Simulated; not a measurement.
Bulk crystal (MoPt2) after relaxation:

```cif
data_structure
_symmetry_space_group_name_H-M 'Immm'
_symmetry_Int_Tables_number 71
_cell_length_a 2.7448
_cell_length_b 3.9329
_cell_length_c 8.2630
_cell_angle_alpha 90.000
_cell_angle_beta 90.000
_cell_angle_gamma 90.000
_cell_volume 89.20
loop_
_atom_site_label
_atom_site_type_symbol
_atom_site_symmetry_multiplicity
_atom_site_Wyckoff_symbol
_atom_site_fract_x
_atom_site_fract_y
_atom_site_fract_z
_atom_site_occupancy
Mo1 Mo 2 a 0.00000 0.00000 0.00000 1
Pt1 Pt 4 i 0.50000 0.50000 0.83663 1
```

Miller indices refer to the conventional cell of Immm (No. 71), a = 2.745 Å, b = 3.933 Å, c = 8.263 Å, α = 90.00°, β = 90.00°, γ = 90.00°.

Consider the (001) slab of 7 planes, 8.3 Å thick with 15 Å of vacuum as cut; outer planes Mo (top) and Mo (bottom), all atoms relaxed.

Theory: DFT PBEsol, scalar-relativistic, plane waves, PAW. Cutoff 420 eV; k points 13×9×1 on the computed 7-atom cell (Γ-centred); Gaussian smearing, width 0.10 eV; no spin polarisation. The cell repeats along c with a dipole correction in the vacuum.

The slab isn't stoichiometric (Mo3Pt4), so its surface energy depends on the chemical potentials; it is given with the excess atoms taken from the element's standard state, a limit at which the compound may itself be unstable, so the figure can be too low.

(1) Estimate the surface energy with the excess atoms taken from the elements.

(2) Predict the work function.

(3) The top two planes lie 1.350 Å apart in the bulk. How does relaxation change this?

Spin-orbit coupling is left out, which matters for the bands of heavy elements.

Results:

(1) 3.60 J/m².

(2) 4.07 eV.

(3) The spacing becomes 1.100 Å (-18.5 %).

Run times: 6 of the runs behind this took 0.53 s to 3 min of wall time each (median 28 s), on 1 to 4 threads of Intel Xeon 6975P-C (Granite Rapids) or Intel Xeon Platinum 8488C (Sapphire Rapids), where recorded. Among them: PBEsol single point (2 runs, 3 to 7 atoms), 13 to 43 s each on one thread; PBEsol cell relaxation (3 atoms), 80 s on 2 threads; PBEsol relaxation (7 atoms), 3 min on one thread. This isn't a like-for-like benchmark. Some hosts were shared, so the times are rough. The program was a development build.
